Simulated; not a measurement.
Data sheet: ZrB₂ (DFT)

ZrB2:
```
CELL_PARAMETERS angstrom
      3.15493     0.00000     0.00000
     -1.57747     2.73225     0.00000
      0.00000     0.00000     3.50653
ATOMIC_POSITIONS crystal
  Zr 0.00000 0.00000 0.00000
  B  0.33333 0.66667 0.50000
  B  0.66667 0.33333 0.50000
```

Space group P6/mmm (No. 191); conventional cell a = 3.155 Å, b = 3.155 Å, c = 3.507 Å, α = 90.00°, β = 90.00°, γ = 120.00°.

Method: PBEsol in a plane-wave PAW code. Geometry: relaxed at this level of theory. Other levels are named where they apply.

Cell and energy:

```
Property                                                       Value
-----------------------------------------------------  -------------
Volume per atom                                             10.08 Å³
Density                                                   6.20 g/cm³
Formation energy from the elements (no fitted shifts)  -1.08 eV/atom
```

Electronic structure:

```
Quantity                                                                    Result
------------------------------------  --------------------------------------------
Electronic character                                             metallic (no gap)
Density of states at the Fermi level  0.09 states/eV per atom (mean over ±0.08 eV)
Gap with spin–orbit coupling                                       none (metallic)
```

Mechanics:

```
Quantity                                                                                      Result
--------------------------------------------  ------------------------------------------------------
Bulk modulus (Birch–Murnaghan fit)                                                           250 GPa
Pressure derivative B′                                                                           3.9
Elastic constants (relaxed ions, GPa)         C11 = 587, C12 = 56.1, C13 = 129, C33 = 454, C44 = 266
Mechanical stability                                          stable (all eigenvalues of C positive)
Hill bulk and shear moduli                                                           250 and 244 GPa
Young's modulus                                                                              552 GPa
Poisson's ratio                                                                                 0.13
Debye temperature from the elastic constants                                                   947 K
```

Phonons:

```
Quantity                                       Result
-----------------------------  ----------------------
Highest zone-centre frequency               786 cm^-1
Zone-centre stability          no imaginary mode at Γ
```

Measured values beside these (the calculation is for a static lattice, so differences also hold thermal and zero-point effects unless the basis says static lattice):

```tsv
quantity	measured	PBEsol	basis and source
a (Å)	3.170	3.155	room temperature; as given in Yanhui Zhang, Alessandro Lunghi, Stefano Sanvito, Acta Materialia (2020), arXiv:1911.03307
c (Å)	3.532	3.507	room temperature; as given in Yanhui Zhang, Alessandro Lunghi, Stefano Sanvito, Acta Materialia (2020), arXiv:1911.03307
C11 (GPa)	568	587	room temperature; as given in Yanhui Zhang, Alessandro Lunghi, Stefano Sanvito, Acta Materialia (2020), arXiv:1911.03307
C12 (GPa)	57.0	56.1	room temperature; as given in Yanhui Zhang, Alessandro Lunghi, Stefano Sanvito, Acta Materialia (2020), arXiv:1911.03307
C13 (GPa)	121	129	room temperature; as given in Yanhui Zhang, Alessandro Lunghi, Stefano Sanvito, Acta Materialia (2020), arXiv:1911.03307
C33 (GPa)	441	454	room temperature; as given in Yanhui Zhang, Alessandro Lunghi, Stefano Sanvito, Acta Materialia (2020), arXiv:1911.03307
ΔH_f (eV/atom)	-1.11	-1.08	room temperature; 298 K; as given in Amanda Wang, Ryan Kingsbury, Matthew McDermott et al., Scientific Reports (2021), doi:10.1038/s41598-021-94550-5
```

The PBEsol relaxation kept the symmetry of its start. No spin polarisation was allowed. As this level gives no gap, shear constants depend on the k-mesh and smearing (Fermi–Dirac, 0.1 eV here). As this level gives no gap, phonon frequencies hold no LO–TO term and depend on the k-mesh and smearing (Fermi–Dirac, 0.1 eV here). The references are the lowest solids computed at this level, not always the standard phases. Spin–orbit coupling is left out wherever it is not named.

Potentials: the later of the program's two PAW sets.
